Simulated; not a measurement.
SrO (rock salt): measured values beside static-lattice DFT from the program (plane waves, PAW), each functional on its own relaxed cell.

Basis and source of the measured values:
- a, V, B₀: room temperature; 300 K; as given in Juan A. Santana, Jaron T. Krogel, Paul R. C. Kent et al., The Journal of Chemical Physics (2016), arXiv:1608.06321
- K_Hill, G_Hill: temperature not stated; as given in Cormac Toher, Corey Oses, Jose J. Plata et al., Physical Review Materials (2017), arXiv:1611.05714
- C11, C12, C44: temperature not stated; as given in arXiv:1811.08464
- ΔH_f: room temperature; 298 K; as given in arXiv:1811.08952

```json
[
 {"quantity": "a (Å)", "measured": "5.160", "PBEsol": "5.122"},
 {"quantity": "V (Å³/atom)", "measured": "17.17", "PBEsol": "16.80"},
 {"quantity": "B₀ (GPa)", "measured": "91.0", "PBEsol": "93.8"},
 {"quantity": "K_Hill (GPa)", "measured": "91.2", "PBEsol": "93.8"},
 {"quantity": "G_Hill (GPa)", "measured": "58.7", "PBEsol": "59.5"},
 {"quantity": "C11 (GPa)", "measured": "175", "PBEsol": "184"},
 {"quantity": "C12 (GPa)", "measured": "49.1", "PBEsol": "48.8"},
 {"quantity": "C44 (GPa)", "measured": "55.9", "PBEsol": "54.7"},
 {"quantity": "ΔH_f (eV/atom)", "measured": "-3.07", "PBEsol": "-2.78"}
]
```

Where the basis is not the static lattice, differences also hold thermal and zero-point effects, which the calculations leave out.

The cell was relaxed under the symmetry of its start. Spin–orbit coupling is left out wherever it is not named.

Potentials: the later of the program's two PAW sets.

The program is a plane-wave DFT code.

Formation energies count from the lowest solids of the elements computed at the same level, not from gases.
